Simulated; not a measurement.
InAs:
```xyz
2
Lattice="0.0000 3.0437 3.0437 3.0437 0.0000 3.0437 3.0437 3.0437 0.0000" Properties=species:S:1:pos:R:3 pbc="T T T"
In     0.0000     0.0000     0.0000
As     4.5655     4.5655     4.5655
```

Relaxed with PBEsol. Special points in fractions of this cell's reciprocal vectors: Γ (0.000, 0.000, 0.000); X (0.500, 0.000, 0.500); U (0.625, 0.250, 0.625); K (0.375, 0.375, 0.750); L (0.500, 0.500, 0.500); W (0.500, 0.250, 0.750).

Problem. List the band energies nearest the Fermi level at these points for PBEsol in a plane-wave PAW code.

Solution. In eV from the Fermi level; about four levels below and three above (degenerate sets whole), none deeper than 8.9 eV; points with the same levels are listed once.

```json
[
 {"k": "Γ", "below": "-0.40 -0.02 -0.02 -0.02", "above": "3.84 3.84 3.84"},
 {"k": "X", "below": "-5.80 -2.29 -2.29", "above": "1.46 1.97 8.93"},
 {"k": "U", "below": "-5.67 -3.23 -1.92", "above": "2.02 4.15 7.13"},
 {"k": "L", "below": "-5.72 -0.98 -0.98", "above": "0.82 4.61 4.61"},
 {"k": "W", "below": "-5.66 -2.91 -2.83", "above": "4.08 4.19 4.86"}
]
```

Space group F-43m (zinc blende). Symmetry was held in the PBEsol relaxation. The measured gap is 0.44 eV (E0, Γ; static lattice; as given in arXiv:2302.06325), which this level misses. The Fermi level of a semimetal is unsure by some 0.05 eV on such meshes. Scalar-relativistic: spin–orbit coupling is off unless named, which matters more the heavier the elements.

Potentials: the earlier of the program's two PAW sets. The files were generated under PBE; for other functionals the program regenerates the frozen cores, and for LDA and PBEsol the local potential too.
